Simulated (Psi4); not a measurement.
**C5H6 (cyclopentadiene) at wB97X/6-31G(d) (spherical functions)**

Aim: the energy change on altering one bond length of C5H6 (cyclopentadiene) at wB97X/6-31G* (spherical functions), from 2 runs. 

The results are computed with Psi4 1.11.

**The experiment to reproduce.**

NIST CCCBDB quotes, for the gas: dipole moment 0.42 D.

The runs below are set against these values where they give the same quantity.

## Step 1: The molecule

The species is C5H6 (11 atoms), meant as a singlet with charge 0. As SMILES, `C1=CCC=C1`. The shape is that of a PBE0-D4/def2-TZVP optimisation.

Bond lengths: C1–C2 1.342 Å, C2–C3 1.493 Å, C3–C4 1.493 Å, C1–C5 1.460 Å, C4–C5 1.342 Å, C1–H6 1.082 Å, C2–H7 1.081 Å, C3–H8 1.098 Å, C3–H9 1.098 Å, C4–H10 1.081 Å, C5–H11 1.082 Å. Some angles: C1–C2–C3 109.1°, C2–C1–C5 109.2°, C2–C3–C4 103.4°, C3–C4–C5 109.1°, C1–C5–C4 109.2°, C1–C2–H7 126.8°, C3–C2–H7 124.1°, C2–C1–H6 126.1°, C5–C1–H6 124.7°, C2–C3–H8 112.0°.

## Step 2: Energy and forces at wB97X/6-31G(d) (spherical functions)

job.dat

```
memory 1600 mb

molecule {
  0 1
  C     -2.25047484     0.82316470    -0.47847865
  C     -1.37572062     0.02910178     1.76576009
  C      1.31524938    -0.76496114     1.47738788
  C      1.84418373    -0.30613563    -1.25477815
  C     -0.24453056     0.61491688    -2.35988998
  H     -4.13755535     1.51310371    -0.86152614
  H     -2.40996773    -0.04459754     3.52641792
  H      1.59776344    -2.75314199     1.99933024
  H      2.58155486     0.32711159     2.70608781
  H      3.64263608    -0.67501017    -2.15164217
  H     -0.43955030     1.12911136    -4.33011844
  units au
  symmetry c1
}

set puream true
set e_convergence 1e-09
set d_convergence 1e-08
set scf_type pk
set dft_radial_points 99
set dft_spherical_points 590

e_tot, wfn = gradient("wb97x/6-31G*", return_wfn=True)
oeprop(wfn, "WIBERG_LOWDIN_INDICES", "MULLIKEN_CHARGES", "DIPOLE", title="WB97X")
print_variables()
```

Command:

```sh
$ psi4 -i job.dat -o job.out -n 1
```

job.out, cut to the lines that bear on the results:

```text
[...]
  Running in c1 symmetry.
[...]
  Nuclear repulsion =  157.413912428187189
[...]
  Multiplicity = 1
[...]
  Nalpha       = 18
  Nbeta        = 18
[...]
    Number of basis functions: 82
[...]
   @RKS iter   1:  -193.90121299984082   -4.11185e-01   5.96606e-03 DIIS/ADIIS
[...]
   @RKS iter  11:  -194.04263993607756   -8.64020e-12   5.56346e-09 DIIS
[...]
    Orbital Energies [Eh]
    ---------------------
    Doubly Occupied:
       1A    -10.261670     2A    -10.255103     3A    -10.254974
       4A    -10.254306     5A    -10.254237     6A     -0.986175
       7A     -0.826798     8A     -0.826486     9A     -0.662945
      10A     -0.641276    11A     -0.625259    12A     -0.544075
      13A     -0.495843    14A     -0.470994    15A     -0.456117
      16A     -0.455220    17A     -0.394254    18A     -0.306957
[...]
  @RKS Final Energy:  -194.04263993607756
   => Energetics <=
    Nuclear Repulsion Energy =            157.4139124281871887
    One-Electron Energy =                -571.6138659013281540
    Two-Electron Energy =                 240.3473622401954799
    DFT Exchange-Correlation Energy =     -20.1900487031320779
    Empirical Dispersion Energy =           0.0000000000000000
    VV10 Nonlocal Energy =                  0.0000000000000000
    Total Energy =                       -194.0426399360775633
[...]
  -Total Gradient:
     Atom            X                  Y                   Z
    ------   -----------------  -----------------  -----------------
       1        0.004379501062    -0.000685591807    -0.003244660846
       2        0.003377758224    -0.000984354831    -0.000080256568
       3       -0.004719618183     0.002572843453    -0.005320527648
       4       -0.000379025716    -0.000625494026     0.003431405028
       5       -0.003521481899     0.000202408002     0.004253457537
       6        0.002069257451    -0.000810143999     0.000556078319
       7        0.001097445730     0.000130691556    -0.002065753707
       8        0.000077403089     0.001259426057    -0.000056698304
       9       -0.000614225026    -0.000893123579    -0.000550241572
      10       -0.002114920245     0.000453751390     0.000934511990
      11        0.000341657831    -0.000617740068     0.002139713835
[...]
 Multipole Moments:
 ------------------------------------------------------------------------------------
     Multipole            Electronic (a.u.)      Nuclear  (a.u.)        Total (a.u.)
 ------------------------------------------------------------------------------------
 L = 1.  Multiply by 2.5417464519 to convert [e a0] to [Debye]
 Dipole X            :         -0.6514249            0.7609225            0.1094976
 Dipole Y            :          0.3773889           -0.4410809           -0.0636920
 Dipole Z            :         -0.7362993            0.8601215            0.1238221
 Magnitude           :                                                    0.1771393
[...]
  Mulliken Charges: (a.u.)
   Center  Symbol    Alpha    Beta     Spin     Total
       1     C     3.07460  3.07460  0.00000 -0.14920
       2     C     3.08142  3.08142  0.00000 -0.16285
       3     C     3.18930  3.18930  0.00000 -0.37860
       4     C     3.08142  3.08142  0.00000 -0.16284
       5     C     3.07460  3.07460  0.00000 -0.14921
       6     H     0.42146  0.42146  0.00000  0.15709
       7     H     0.42046  0.42046  0.00000  0.15907
       8     H     0.40739  0.40739  0.00000  0.18522
       9     H     0.40742  0.40742  0.00000  0.18516
      10     H     0.42046  0.42046  0.00000  0.15907
      11     H     0.42146  0.42146  0.00000  0.15708
[...]
```

It took 35 s on 1 thread of Intel Xeon Platinum 8488C (Sapphire Rapids), shared host; peak memory 1 GiB.

## Step 3: The distorted shape: the energy at wB97X/6-31G(d) (spherical functions)

c5h6.xyz

```xyz
11
C5H6
C     -1.175422     0.394790    -0.096830
C     -0.712522    -0.025410     1.090770
C      0.711478    -0.445610     0.938170
C      0.991378    -0.202810    -0.507630
C     -0.113922     0.284590    -1.092430
H     -2.174022     0.759890    -0.299530
H     -1.259822    -0.064410     2.022470
H      0.860978    -1.497710     1.214370
H      1.381578     0.132290     1.588370
H      1.943078    -0.398010    -0.982230
H     -0.232600     0.597500    -2.291400
```

run.py

```python
import psi4

psi4.set_memory('1600 MB')
psi4.set_num_threads(1)
psi4.set_output_file('c5h6.out', False)

with open('c5h6.xyz') as f:
    atoms = ''.join(f.readlines()[2:])
mol = psi4.geometry('0 1\n' + atoms + 'symmetry c1')

options = {'basis': '6-31G*', 'reference': 'rks', 'puream': True, 'e_convergence': 1e-09, 'd_convergence': 1e-08, 'scf_type': 'pk', 'dft_radial_points': 99, 'dft_spherical_points': 590}
psi4.set_options(options)

energy_value, wavefunction = psi4.energy('wb97x', return_wfn=True)
psi4.oeprop(wavefunction, 'QUADRUPOLE', 'WIBERG_LOWDIN_INDICES', 'DIPOLE')
print(f'total energy {energy_value:.8f} hartree = {energy_value * 27.211386:.5f} eV')
for k, v in sorted(psi4.core.scalar_variables().items()):
    print(f'{k:45s} {v:18.10f}')
```

Command:

```sh
$ python run.py
```

c5h6.out, cut to the lines that bear on the results:

```text
[...]
  Running in c1 symmetry.
[...]
  Nuclear repulsion =  156.745752892450753
[...]
  Multiplicity = 1
[...]
  Nalpha       = 18
  Nbeta        = 18
[...]
    Number of basis functions: 82
[...]
   @RKS iter   1:  -193.88447720366153   -4.65151e-01   6.02908e-03 DIIS/ADIIS
[...]
   @RKS iter  12:  -194.02994368613719   -2.78533e-12   9.71061e-09 DIIS
[...]
    Orbital Energies [Eh]
    ---------------------
    Doubly Occupied:
       1A    -10.271729     2A    -10.263392     3A    -10.257114
       4A    -10.256029     5A    -10.256010     6A     -0.987581
       7A     -0.828117     8A     -0.823229     9A     -0.662490
      10A     -0.636349    11A     -0.614916    12A     -0.545447
      13A     -0.491704    14A     -0.472373    15A     -0.457039
      16A     -0.446902    17A     -0.395522    18A     -0.308153
[...]
  @RKS Final Energy:  -194.02994368613719
   => Energetics <=
    Nuclear Repulsion Energy =            156.7457528924507528
    One-Electron Energy =                -570.2762283425965961
    Two-Electron Energy =                 239.6483905446520453
    DFT Exchange-Correlation Energy =     -20.1478587806433822
    Empirical Dispersion Energy =           0.0000000000000000
    VV10 Nonlocal Energy =                  0.0000000000000000
    Total Energy =                       -194.0299436861371873
[...]
 Multipole Moments:
 ------------------------------------------------------------------------------------
     Multipole            Electronic (a.u.)      Nuclear  (a.u.)        Total (a.u.)
 ------------------------------------------------------------------------------------
 L = 1.  Multiply by 2.5417464519 to convert [e a0] to [Debye]
 Dipole X            :         -0.6364764            0.7477409            0.1112645
 Dipole Y            :          0.3318912           -0.4063256           -0.0744344
 Dipole Z            :         -0.5588402            0.7269507            0.1681105
 Magnitude           :                                                    0.2148986
 L = 2.  Multiply by 1.3450342976 to convert [e a0^2] to [Debye ang]
 Quadrupole XX       :       -138.9699673          118.2033346          -20.7666327
 Quadrupole XY       :         33.1360348          -34.2342589           -1.0982241
[...]
```

The script printed:

```text
total energy -194.02994369 hartree = -5279.82369 eV
CURRENT ENERGY                                   -194.0299436861
CURRENT REFERENCE ENERGY                         -194.0299436861
DD SOLVATION ENERGY                                 0.0000000000
DFT FUNCTIONAL TOTAL ENERGY                      -194.0299436861
DFT TOTAL ENERGY                                 -194.0299436861
DFT VV10 ENERGY                                     0.0000000000
DFT XC ENERGY                                     -20.1478587806
GRID ELECTRONS ALPHA                               17.9999997075
GRID ELECTRONS BETA                                17.9999997075
GRID ELECTRONS TOTAL                               35.9999994151
NUCLEAR REPULSION ENERGY                          156.7457528925
ONE-ELECTRON ENERGY                              -570.2762283426
PCM POLARIZATION ENERGY                             0.0000000000
PE ENERGY                                           0.0000000000
SCF ITERATION ENERGY                             -194.0299436861
SCF ITERATIONS                                     12.0000000000
SCF TOTAL ENERGY                                 -194.0299436861
TWO-ELECTRON ENERGY                               239.6483905447
XC GRID RADIAL POINTS                              99.0000000000
XC GRID SPHERICAL POINTS                          590.0000000000
XC GRID TOTAL POINTS                           597426.0000000000
```

Run time: 26 s. Hardware: 1 thread of Intel Xeon Platinum 8488C (Sapphire Rapids), shared host; peak memory 1 GiB.

## Step 4: Summary of results

Level: wB97X/6-31G* (spherical functions).

| quantity | value |
| --- | --- |
| first shape: total energy | -194.04264 Eh |
| first shape: dipole moment | 0.45 D |
| first shape: HOMO energy | -8.35 eV |
| first shape: LUMO energy | 2.16 eV |
| first shape: HOMO–LUMO gap | 10.51 eV |
| first shape: largest force on an atom | 0.389 eV/Å |
| distorted shape: total energy | -194.02994 Eh |
| distorted shape: dipole moment | 0.55 D |
| distorted shape: HOMO energy | -8.39 eV |
| distorted shape: LUMO energy | 2.13 eV |
| distorted shape: HOMO–LUMO gap | 10.52 eV |
| energy change with the C5–H11 bond stretched from 1.082 to 1.245 Å | 0.345 eV |

**Reading.** With the C5–H11 bond stretched from 1.082 to 1.245 Å the energy rises by 0.35 eV (8.0 kcal/mol). The first shape isn't relaxed at this level, so the change isn't measured from a minimum. The largest force (first shape) is 0.39 eV/Å: the shape isn't a stationary point for this species at this level. Mulliken charges (first shape) run from -0.38 on C3 to +0.19 on H8. Experiment gives 0.42 D for the dipole moment (NIST CCCBDB), so the computed value is 0.03 D (7 %) too high.
